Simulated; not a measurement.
# CH2Si (singlet): PBE, r2SCAN, B97M-V, PBE0, B3LYP over a scan of the distance Si1–C2, cc-pVTZ, part 2 of 3

Gaussian basis; cc-pVTZ, all electrons in the functionals.

### Step 16. B97M-V, 1.850 Å

Contents of in.yaml:

```yaml
crystal:
  periodic: [false, false, false]
  atoms:
    - {symbol: Si, position_ang: [0.000000, 0.000000, 0.644990]}
    - {symbol: C, position_ang: [0.000000, 0.000000, -1.205010]}
    - {symbol: H, position_ang: [0.000000, -0.909276, -1.806578]}
    - {symbol: H, position_ang: [0.000000, 0.909276, -1.806578]}
basis:
  gaussian: {orbitals: cc-pVTZ}
magnetization: {spin_polarized: true, initial_magnetization: 0}
hamiltonian: {xc: {name: B97M-V}}
```

On the command line:

```
> dft run in.yaml --threads 1 --pin off --events-out ev --progress --plain --max-ram 2816MiB --backend cpu
```

What it wrote (excerpt; [...] marks lines left out):

```text
Functional definition: B97M-V
  name "B97M-V"
  cite "Mardirossian & Head-Gordon, J. Chem. Phys. 142, 074111 (2015) doi:10.1063/1.4907719"
  cite "Becke, J. Chem. Phys. 107, 8554 (1997) doi:10.1063/1.475007"
  cite "Vydrov & Van Voorhis, J. Chem. Phys. 133, 244103 (2010) doi:10.1063/1.3521275"
  # Of w^i u^j: cxij and so on, Table III.
[...]
  gx(w, u) = cx00 + cx01*u + cx02*u^2 + (cx10 + cx11*u)*w
[...]
  gos(w, u) = cos00 + cos01*u + cos03*u^3 + cos10*w + cos32*w^3*u^2
[...]
      + integral(e_c_pw_mod_opposite_spin*gos(b97_w_opposite, b97_u_opposite)) + vv10(b, c)
559 factors; their error is unknown
[...]
mean field -8943.09977615 eV, -328.6528549228 hartree, gradient 1.3e-5 eV, S^2 0.000000; 2 other end points of the search recorded, 0 dependent functions left out
reference -8943.09981675 eV, -328.6528564148 hartree; 11, 11 occupied and 81, 81 virtual orbitals, 559 factors
Total energy: -8943.09981675 eV, -328.6528564148 hartree
```

Run time: 4.9 s. Hardware: 1 thread of AMD EPYC 7R13, shared host; peak memory 0.25 GiB.

From the report: ⟨S²⟩ of the determinant 0.000 (pure singlet: 0.00).

From 1.702 Å: +6.3 kcal/mol.

### Step 17. B97M-V, 2.355 Å

Contents of in.yaml:

```yaml
crystal:
  periodic: [false, false, false]
  atoms:
    - {symbol: Si, position_ang: [0.000000, 0.000000, 0.813194]}
    - {symbol: C, position_ang: [0.000000, 0.000000, -1.541806]}
    - {symbol: H, position_ang: [0.000000, -0.909276, -2.143374]}
    - {symbol: H, position_ang: [0.000000, 0.909276, -2.143374]}
basis:
  gaussian: {orbitals: cc-pVTZ}
magnetization: {spin_polarized: true, initial_magnetization: 0}
hamiltonian: {xc: {name: B97M-V}}
```

The command is unchanged.

What it wrote (excerpt; [...] marks lines left out):

```text
Functional definition: B97M-V
  name "B97M-V"
  cite "Mardirossian & Head-Gordon, J. Chem. Phys. 142, 074111 (2015) doi:10.1063/1.4907719"
  cite "Becke, J. Chem. Phys. 107, 8554 (1997) doi:10.1063/1.475007"
  cite "Vydrov & Van Voorhis, J. Chem. Phys. 133, 244103 (2010) doi:10.1063/1.3521275"
  # Of w^i u^j: cxij and so on, Table III.
[...]
  gx(w, u) = cx00 + cx01*u + cx02*u^2 + (cx10 + cx11*u)*w
[...]
  gos(w, u) = cos00 + cos01*u + cos03*u^3 + cos10*w + cos32*w^3*u^2
[...]
      + integral(e_c_pw_mod_opposite_spin*gos(b97_w_opposite, b97_u_opposite)) + vv10(b, c)
559 factors; their error is unknown
[...]
mean field -8940.77649272 eV, -328.5674758315 hartree, gradient 6.9e-6 eV, S^2 0.546823; 11 other end points of the search recorded, 0 dependent functions left out
reference -8940.77653587 eV, -328.5674774173 hartree; 11, 11 occupied and 81, 81 virtual orbitals, 559 factors
Total energy: -8940.77653587 eV, -328.5674774173 hartree
```

Wall time 25 s (1 thread of AMD EPYC 7R13, shared host); peak memory 0.29 GiB.

From the report: ⟨S²⟩ of the determinant 0.547 (pure singlet: 0.00). The determinant of B97M-V (⟨S²⟩ 0.55) is far from a pure spin state, so its energy mixes those of several spin states; that is harmless only where they are near-degenerate.

From 1.702 Å: +59.8 kcal/mol.

### Step 18. B97M-V, 3.140 Å

Contents of in.yaml:

```yaml
crystal:
  periodic: [false, false, false]
  atoms:
    - {symbol: Si, position_ang: [0.000000, 0.000000, 1.074660]}
    - {symbol: C, position_ang: [0.000000, 0.000000, -2.065340]}
    - {symbol: H, position_ang: [0.000000, -0.909276, -2.666908]}
    - {symbol: H, position_ang: [0.000000, 0.909276, -2.666908]}
basis:
  gaussian: {orbitals: cc-pVTZ}
magnetization: {spin_polarized: true, initial_magnetization: 0}
hamiltonian: {xc: {name: B97M-V}}
```

The command is unchanged.

What it wrote (excerpt; [...] marks lines left out):

```text
Functional definition: B97M-V
  name "B97M-V"
  cite "Mardirossian & Head-Gordon, J. Chem. Phys. 142, 074111 (2015) doi:10.1063/1.4907719"
  cite "Becke, J. Chem. Phys. 107, 8554 (1997) doi:10.1063/1.475007"
  cite "Vydrov & Van Voorhis, J. Chem. Phys. 133, 244103 (2010) doi:10.1063/1.3521275"
  # Of w^i u^j: cxij and so on, Table III.
[...]
  gx(w, u) = cx00 + cx01*u + cx02*u^2 + (cx10 + cx11*u)*w
[...]
  gos(w, u) = cos00 + cos01*u + cos03*u^3 + cos10*w + cos32*w^3*u^2
[...]
      + integral(e_c_pw_mod_opposite_spin*gos(b97_w_opposite, b97_u_opposite)) + vv10(b, c)
559 factors; their error is unknown
[...]
mean field -8938.46300273 eV, -328.4824566426 hartree, gradient 4.8e-6 eV, S^2 1.339666; 17 other end points of the search recorded, 0 dependent functions left out
reference -8938.46304950 eV, -328.4824583612 hartree; 11, 11 occupied and 81, 81 virtual orbitals, 559 factors
Total energy: -8938.46304950 eV, -328.4824583612 hartree
```

Wall time 42 s (1 thread of AMD EPYC 7R13, shared host); peak memory 0.29 GiB.

From the report: ⟨S²⟩ of the determinant 1.340 (pure singlet: 0.00). The determinant of B97M-V (⟨S²⟩ 1.34) is far from a pure spin state, so its energy mixes those of several spin states; that is harmless only where they are near-degenerate.

From 1.702 Å: +113.2 kcal/mol.

### Step 19. B97M-V, 4.487 Å

Contents of in.yaml:

```yaml
crystal:
  periodic: [false, false, false]
  atoms:
    - {symbol: Si, position_ang: [0.000000, 0.000000, 3.666034]}
    - {symbol: C, position_ang: [0.000000, 0.000000, -0.820966]}
    - {symbol: H, position_ang: [0.000000, -0.909276, -1.422534]}
    - {symbol: H, position_ang: [0.000000, 0.909276, -1.422534]}
basis:
  gaussian: {orbitals: cc-pVTZ}
magnetization: {spin_polarized: true, initial_magnetization: 0}
hamiltonian: {xc: {name: B97M-V}}
```

Same command.

What it wrote (excerpt; [...] marks lines left out):

```text
Functional definition: B97M-V
  name "B97M-V"
  cite "Mardirossian & Head-Gordon, J. Chem. Phys. 142, 074111 (2015) doi:10.1063/1.4907719"
  cite "Becke, J. Chem. Phys. 107, 8554 (1997) doi:10.1063/1.475007"
  cite "Vydrov & Van Voorhis, J. Chem. Phys. 133, 244103 (2010) doi:10.1063/1.3521275"
  # Of w^i u^j: cxij and so on, Table III.
[...]
  gx(w, u) = cx00 + cx01*u + cx02*u^2 + (cx10 + cx11*u)*w
[...]
  gos(w, u) = cos00 + cos01*u + cos03*u^3 + cos10*w + cos32*w^3*u^2
[...]
      + integral(e_c_pw_mod_opposite_spin*gos(b97_w_opposite, b97_u_opposite)) + vv10(b, c)
559 factors; their error is unknown
[...]
mean field -8937.71313305 eV, -328.4548994400 hartree, gradient 1.4e-6 eV, S^2 1.941351; 38 other end points of the search recorded, 0 dependent functions left out
reference -8937.71318611 eV, -328.4549013898 hartree; 11, 11 occupied and 81, 81 virtual orbitals, 559 factors
Total energy: -8937.71318611 eV, -328.4549013898 hartree
```

Wall time 3 min (1 thread of AMD EPYC 7R13, shared host); peak memory 0.28 GiB.

From the report: ⟨S²⟩ of the determinant 1.941 (pure singlet: 0.00). The determinant of B97M-V (⟨S²⟩ 1.94) is far from a pure spin state, so its energy mixes those of several spin states; that is harmless only where they are near-degenerate.

From 1.702 Å: +130.5 kcal/mol.

### Step 20. PBE0, 1.542 Å

Contents of in.yaml:

```yaml
crystal:
  periodic: [false, false, false]
  atoms:
    - {symbol: Si, position_ang: [0.000000, 0.000000, 0.542402]}
    - {symbol: C, position_ang: [0.000000, 0.000000, -0.999598]}
    - {symbol: H, position_ang: [0.000000, -0.909276, -1.601166]}
    - {symbol: H, position_ang: [0.000000, 0.909276, -1.601166]}
basis:
  gaussian: {orbitals: cc-pVTZ}
hamiltonian: {xc: {name: PBE0}}
output: {orbitals: {seedname: orbitals}}
```

Same command.

What it wrote (excerpt; [...] marks lines left out):

```text
Functional definition: PBE0
  name "PBE0"
  cite "Adamo & Barone, J. Chem. Phys. 110, 6158 (1999) doi:10.1063/1.478522"
  cite "Perdew, Burke & Ernzerhof, Phys. Rev. Lett. 77, 3865 (1996) doi:10.1103/PhysRevLett.77.3865"
  parent pbe
[...]
577 factors; their error is unknown
[...]
mean field -8939.94938331 eV, -328.5370801212 hartree, gradient 2.4e-5 eV, S^2 0.000000; 0 other end points of the search recorded, 0 dependent functions left out
reference -8939.94940169 eV, -328.5370807968 hartree; 11, 11 occupied and 81, 81 virtual orbitals, 577 factors
Total energy: -8939.94940169 eV, -328.5370807968 hartree
```

It took 0.7 s on 1 thread of AMD EPYC 7R13, shared host.

### Step 21. PBE0, 1.702 Å

Contents of in.yaml:

```yaml
crystal:
  periodic: [false, false, false]
  atoms:
    - {symbol: Si, position_ang: [0.000000, 0.000000, 0.595671]}
    - {symbol: C, position_ang: [0.000000, 0.000000, -1.106259]}
    - {symbol: H, position_ang: [0.000000, -0.909276, -1.707827]}
    - {symbol: H, position_ang: [0.000000, 0.909276, -1.707827]}
basis:
  gaussian: {orbitals: cc-pVTZ}
magnetization: {spin_polarized: true, initial_magnetization: 0}
hamiltonian: {xc: {name: PBE0}}
output: {orbitals: {seedname: orbitals}}
```

Launched as before.

What it wrote (excerpt; [...] marks lines left out):

```text
Functional definition: PBE0
  name "PBE0"
  cite "Adamo & Barone, J. Chem. Phys. 110, 6158 (1999) doi:10.1063/1.478522"
  cite "Perdew, Burke & Ernzerhof, Phys. Rev. Lett. 77, 3865 (1996) doi:10.1103/PhysRevLett.77.3865"
  parent pbe
[...]
577 factors; their error is unknown
[...]
mean field -8940.53976907 eV, -328.5587763978 hartree, gradient 2.0e-5 eV, S^2 0.000000; 3 other end points of the search recorded, 0 dependent functions left out
reference -8940.53978755 eV, -328.5587770768 hartree; 11, 11 occupied and 81, 81 virtual orbitals, 577 factors
Total energy: -8940.53978755 eV, -328.5587770768 hartree
```

Run time: 1.6 s. Hardware: 1 thread of AMD EPYC 7R13, shared host.

From the report: ⟨S²⟩ of the determinant 0.000 (pure singlet: 0.00).

### Step 22. PBE0, 1.850 Å

Contents of in.yaml:

```yaml
crystal:
  periodic: [false, false, false]
  atoms:
    - {symbol: Si, position_ang: [0.000000, 0.000000, 0.644990]}
    - {symbol: C, position_ang: [0.000000, 0.000000, -1.205010]}
    - {symbol: H, position_ang: [0.000000, -0.909276, -1.806578]}
    - {symbol: H, position_ang: [0.000000, 0.909276, -1.806578]}
basis:
  gaussian: {orbitals: cc-pVTZ}
magnetization: {spin_polarized: true, initial_magnetization: 0}
hamiltonian: {xc: {name: PBE0}}
output: {forces: true, orbitals: {seedname: orbitals}}
```

Launched as before.

What it wrote (excerpt; [...] marks lines left out):

```text
Functional definition: PBE0
  name "PBE0"
  cite "Adamo & Barone, J. Chem. Phys. 110, 6158 (1999) doi:10.1063/1.478522"
  cite "Perdew, Burke & Ernzerhof, Phys. Rev. Lett. 77, 3865 (1996) doi:10.1103/PhysRevLett.77.3865"
  parent pbe
[...]
577 factors; their error is unknown
[...]
mean field -8940.26757581 eV, -328.5487734800 hartree, gradient 1.9e-5 eV, S^2 0.000000; 3 other end points of the search recorded, 0 dependent functions left out
[...]
Total energy: -8940.26759450 eV, -328.5487741669 hartree
Atom 0 at     0.000000     0.000000     0.644990 Å, force    -0.000000     0.000000    -3.391741 eV/Å
Atom 1 at     0.000000     0.000000    -1.205010 Å, force     0.000000     0.000000     3.132823 eV/Å
Atom 2 at     0.000000    -0.909276    -1.806578 Å, force    -0.000000    -0.030795     0.129459 eV/Å
Atom 3 at     0.000000     0.909276    -1.806578 Å, force    -0.000000     0.030795     0.129459 eV/Å
Dipole moment:     0.000000     0.000000     0.074160 e Å
```

It took 3.1 s on 1 thread of AMD EPYC 7R13, shared host.

From the report: ⟨S²⟩ of the determinant 0.000 (pure singlet: 0.00).

From 1.702 Å: +6.3 kcal/mol.

### Step 23. PBE0, 2.355 Å

Contents of in.yaml:

```yaml
crystal:
  periodic: [false, false, false]
  atoms:
    - {symbol: Si, position_ang: [0.000000, 0.000000, 0.813194]}
    - {symbol: C, position_ang: [0.000000, 0.000000, -1.541806]}
    - {symbol: H, position_ang: [0.000000, -0.909276, -2.143374]}
    - {symbol: H, position_ang: [0.000000, 0.909276, -2.143374]}
basis:
  gaussian: {orbitals: cc-pVTZ}
magnetization: {spin_polarized: true, initial_magnetization: 0}
hamiltonian: {xc: {name: PBE0}}
output: {orbitals: {seedname: orbitals}}
```

Same command.

What it wrote (excerpt; [...] marks lines left out):

```text
Functional definition: PBE0
  name "PBE0"
  cite "Adamo & Barone, J. Chem. Phys. 110, 6158 (1999) doi:10.1063/1.478522"
  cite "Perdew, Burke & Ernzerhof, Phys. Rev. Lett. 77, 3865 (1996) doi:10.1103/PhysRevLett.77.3865"
  parent pbe
[...]
577 factors; their error is unknown
[...]
mean field -8938.05515765 eV, -328.4674686121 hartree, gradient 3.5e-6 eV, S^2 0.718639; 6 other end points of the search recorded, 0 dependent functions left out
reference -8938.05517921 eV, -328.4674694047 hartree; 11, 11 occupied and 81, 81 virtual orbitals, 577 factors
Total energy: -8938.05517921 eV, -328.4674694047 hartree
```

Wall time 8 s (1 thread of AMD EPYC 7R13, shared host).

From the report: ⟨S²⟩ of the determinant 0.719 (pure singlet: 0.00). The determinant of PBE0 (⟨S²⟩ 0.72) is far from a pure spin state, so its energy mixes those of several spin states; that is harmless only where they are near-degenerate.

From 1.702 Å: +57.3 kcal/mol.

### Step 24. PBE0, 3.140 Å

Contents of in.yaml:

```yaml
crystal:
  periodic: [false, false, false]
  atoms:
    - {symbol: Si, position_ang: [0.000000, 0.000000, 1.074660]}
    - {symbol: C, position_ang: [0.000000, 0.000000, -2.065340]}
    - {symbol: H, position_ang: [0.000000, -0.909276, -2.666908]}
    - {symbol: H, position_ang: [0.000000, 0.909276, -2.666908]}
basis:
  gaussian: {orbitals: cc-pVTZ}
magnetization: {spin_polarized: true, initial_magnetization: 0}
hamiltonian: {xc: {name: PBE0}}
output: {orbitals: {seedname: orbitals}}
```

The command is unchanged.

What it wrote (excerpt; [...] marks lines left out):

```text
Functional definition: PBE0
  name "PBE0"
  cite "Adamo & Barone, J. Chem. Phys. 110, 6158 (1999) doi:10.1063/1.478522"
  cite "Perdew, Burke & Ernzerhof, Phys. Rev. Lett. 77, 3865 (1996) doi:10.1103/PhysRevLett.77.3865"
  parent pbe
[...]
577 factors; their error is unknown
[...]
mean field -8935.84257925 eV, -328.3861578559 hartree, gradient 6.3e-6 eV, S^2 1.495044; 11 other end points of the search recorded, 0 dependent functions left out
reference -8935.84260379 eV, -328.3861587576 hartree; 11, 11 occupied and 81, 81 virtual orbitals, 577 factors
Total energy: -8935.84260379 eV, -328.3861587576 hartree
```

Wall time 13 s (1 thread of AMD EPYC 7R13, shared host).

From the report: ⟨S²⟩ of the determinant 1.495 (pure singlet: 0.00). The determinant of PBE0 (⟨S²⟩ 1.50) is far from a pure spin state, so its energy mixes those of several spin states; that is harmless only where they are near-degenerate.

From 1.702 Å: +108.3 kcal/mol.

### Step 25. PBE0, 4.487 Å

Contents of in.yaml:

```yaml
crystal:
  periodic: [false, false, false]
  atoms:
    - {symbol: Si, position_ang: [0.000000, 0.000000, 3.666034]}
    - {symbol: C, position_ang: [0.000000, 0.000000, -0.820966]}
    - {symbol: H, position_ang: [0.000000, -0.909276, -1.422534]}
    - {symbol: H, position_ang: [0.000000, 0.909276, -1.422534]}
basis:
  gaussian: {orbitals: cc-pVTZ}
magnetization: {spin_polarized: true, initial_magnetization: 0}
hamiltonian: {xc: {name: PBE0}}
output: {forces: true, orbitals: {seedname: orbitals}}
```

Same command.

What it wrote (excerpt; [...] marks lines left out):

```text
Functional definition: PBE0
  name "PBE0"
  cite "Adamo & Barone, J. Chem. Phys. 110, 6158 (1999) doi:10.1063/1.478522"
  cite "Perdew, Burke & Ernzerhof, Phys. Rev. Lett. 77, 3865 (1996) doi:10.1103/PhysRevLett.77.3865"
  parent pbe
[...]
577 factors; their error is unknown
[...]
mean field -8935.21384976 eV, -328.3630524734 hartree, gradient 9.3e-11 eV, S^2 1.985696; 8 other end points of the search recorded, 0 dependent functions left out
[...]
Total energy: -8935.21387725 eV, -328.3630534835 hartree
Atom 0 at     0.000000     0.000000     3.666034 Å, force    -0.000000     0.000000    -0.073726 eV/Å
Atom 1 at     0.000000     0.000000    -0.820966 Å, force    -0.000000     0.000000    -1.670977 eV/Å
Atom 2 at     0.000000    -0.909276    -1.422534 Å, force    -0.000000    -0.449058     0.872352 eV/Å
Atom 3 at     0.000000     0.909276    -1.422534 Å, force     0.000000     0.449058     0.872352 eV/Å
Dipole moment:    -0.000000     0.000000    -0.097391 e Å
```

Wall time 55 s (1 thread of AMD EPYC 7R13, shared host).

From the report: ⟨S²⟩ of the determinant 1.986 (pure singlet: 0.00). The determinant of PBE0 (⟨S²⟩ 1.99) is far from a pure spin state, so its energy mixes those of several spin states; that is harmless only where they are near-degenerate.

From 1.702 Å: +122.8 kcal/mol.

### Step 26. B3LYP, 1.542 Å

Contents of in.yaml:

```yaml
crystal:
  periodic: [false, false, false]
  atoms:
    - {symbol: Si, position_ang: [0.000000, 0.000000, 0.542402]}
    - {symbol: C, position_ang: [0.000000, 0.000000, -0.999598]}
    - {symbol: H, position_ang: [0.000000, -0.909276, -1.601166]}
    - {symbol: H, position_ang: [0.000000, 0.909276, -1.601166]}
basis:
  gaussian: {orbitals: cc-pVTZ}
hamiltonian: {xc: {name: B3LYP}}
```

Same command.

What it wrote (excerpt; [...] marks lines left out):

```text
Functional definition: B3LYP
  name "B3LYP"
  cite "Stephens, Devlin, Chabalowski & Frisch, J. Phys. Chem. 98, 11623 (1994) doi:10.1021/j100096a001"
  cite "Becke, Phys. Rev. A 38, 3098 (1988) doi:10.1103/PhysRevA.38.3098"
  cite "Lee, Yang & Parr, Phys. Rev. B 37, 785 (1988) doi:10.1103/PhysRevB.37.785"
  cite "Vosko, Wilk & Nusair, Can. J. Phys. 58, 1200 (1980) doi:10.1139/p80-159"
[...]
568 factors; their error is unknown
[...]
mean field -8945.37840573 eV, -328.7365930155 hartree, gradient 2.3e-5 eV, S^2 0.000000; 0 other end points of the search recorded, 0 dependent functions left out
reference -8945.37857849 eV, -328.7365993640 hartree; 11, 11 occupied and 81, 81 virtual orbitals, 568 factors
Total energy: -8945.37857849 eV, -328.7365993640 hartree
```

Wall time 0.73 s (1 thread of AMD EPYC 7R13, shared host).

### Step 27. B3LYP, 1.702 Å

Contents of in.yaml:

```yaml
crystal:
  periodic: [false, false, false]
  atoms:
    - {symbol: Si, position_ang: [0.000000, 0.000000, 0.595671]}
    - {symbol: C, position_ang: [0.000000, 0.000000, -1.106259]}
    - {symbol: H, position_ang: [0.000000, -0.909276, -1.707827]}
    - {symbol: H, position_ang: [0.000000, 0.909276, -1.707827]}
basis:
  gaussian: {orbitals: cc-pVTZ}
magnetization: {spin_polarized: true, initial_magnetization: 0}
hamiltonian: {xc: {name: B3LYP}}
```

The command is unchanged.

What it wrote (excerpt; [...] marks lines left out):

```text
Functional definition: B3LYP
  name "B3LYP"
  cite "Stephens, Devlin, Chabalowski & Frisch, J. Phys. Chem. 98, 11623 (1994) doi:10.1021/j100096a001"
  cite "Becke, Phys. Rev. A 38, 3098 (1988) doi:10.1103/PhysRevA.38.3098"
  cite "Lee, Yang & Parr, Phys. Rev. B 37, 785 (1988) doi:10.1103/PhysRevB.37.785"
  cite "Vosko, Wilk & Nusair, Can. J. Phys. 58, 1200 (1980) doi:10.1139/p80-159"
[...]
568 factors; their error is unknown
[...]
mean field -8945.98534738 eV, -328.7588977094 hartree, gradient 3.2e-5 eV, S^2 0.000000; 0 other end points of the search recorded, 0 dependent functions left out
reference -8945.98552152 eV, -328.7589041091 hartree; 11, 11 occupied and 81, 81 virtual orbitals, 568 factors
Total energy: -8945.98552152 eV, -328.7589041091 hartree
```

Run time: 1.3 s. Hardware: 1 thread of AMD EPYC 7R13, shared host.

From the report: ⟨S²⟩ of the determinant 0.000 (pure singlet: 0.00).

### Step 28. B3LYP, 1.850 Å

Contents of in.yaml:

```yaml
crystal:
  periodic: [false, false, false]
  atoms:
    - {symbol: Si, position_ang: [0.000000, 0.000000, 0.644990]}
    - {symbol: C, position_ang: [0.000000, 0.000000, -1.205010]}
    - {symbol: H, position_ang: [0.000000, -0.909276, -1.806578]}
    - {symbol: H, position_ang: [0.000000, 0.909276, -1.806578]}
basis:
  gaussian: {orbitals: cc-pVTZ}
magnetization: {spin_polarized: true, initial_magnetization: 0}
hamiltonian: {xc: {name: B3LYP}}
```

The command is unchanged.

What it wrote (excerpt; [...] marks lines left out):

```text
Functional definition: B3LYP
  name "B3LYP"
  cite "Stephens, Devlin, Chabalowski & Frisch, J. Phys. Chem. 98, 11623 (1994) doi:10.1021/j100096a001"
  cite "Becke, Phys. Rev. A 38, 3098 (1988) doi:10.1103/PhysRevA.38.3098"
  cite "Lee, Yang & Parr, Phys. Rev. B 37, 785 (1988) doi:10.1103/PhysRevB.37.785"
  cite "Vosko, Wilk & Nusair, Can. J. Phys. 58, 1200 (1980) doi:10.1139/p80-159"
[...]
568 factors; their error is unknown
[...]
mean field -8945.73899252 eV, -328.7498443356 hartree, gradient 5.1e-6 eV, S^2 0.000000; 2 other end points of the search recorded, 0 dependent functions left out
reference -8945.73916898 eV, -328.7498508203 hartree; 11, 11 occupied and 81, 81 virtual orbitals, 568 factors
Total energy: -8945.73916898 eV, -328.7498508203 hartree
```

It took 1.8 s on 1 thread of AMD EPYC 7R13, shared host.

From the report: ⟨S²⟩ of the determinant 0.000 (pure singlet: 0.00).

From 1.702 Å: +5.7 kcal/mol.

### Step 29. B3LYP, 2.355 Å

Contents of in.yaml:

```yaml
crystal:
  periodic: [false, false, false]
  atoms:
    - {symbol: Si, position_ang: [0.000000, 0.000000, 0.813194]}
    - {symbol: C, position_ang: [0.000000, 0.000000, -1.541806]}
    - {symbol: H, position_ang: [0.000000, -0.909276, -2.143374]}
    - {symbol: H, position_ang: [0.000000, 0.909276, -2.143374]}
basis:
  gaussian: {orbitals: cc-pVTZ}
magnetization: {spin_polarized: true, initial_magnetization: 0}
hamiltonian: {xc: {name: B3LYP}}
```

Launched as before.

What it wrote (excerpt; [...] marks lines left out):

```text
Functional definition: B3LYP
  name "B3LYP"
  cite "Stephens, Devlin, Chabalowski & Frisch, J. Phys. Chem. 98, 11623 (1994) doi:10.1021/j100096a001"
  cite "Becke, Phys. Rev. A 38, 3098 (1988) doi:10.1103/PhysRevA.38.3098"
  cite "Lee, Yang & Parr, Phys. Rev. B 37, 785 (1988) doi:10.1103/PhysRevB.37.785"
  cite "Vosko, Wilk & Nusair, Can. J. Phys. 58, 1200 (1980) doi:10.1139/p80-159"
[...]
568 factors; their error is unknown
[...]
mean field -8943.52709930 eV, -328.6685587590 hartree, gradient 2.7e-6 eV, S^2 0.617033; 5 other end points of the search recorded, 0 dependent functions left out
reference -8943.52729137 eV, -328.6685658175 hartree; 11, 11 occupied and 81, 81 virtual orbitals, 568 factors
Total energy: -8943.52729137 eV, -328.6685658175 hartree
```

Wall time 8 s (1 thread of AMD EPYC 7R13, shared host).

From the report: ⟨S²⟩ of the determinant 0.617 (pure singlet: 0.00). The determinant of B3LYP (⟨S²⟩ 0.62) is far from a pure spin state, so its energy mixes those of several spin states; that is harmless only where they are near-degenerate.

From 1.702 Å: +56.7 kcal/mol.

[end of part 2 of 3]
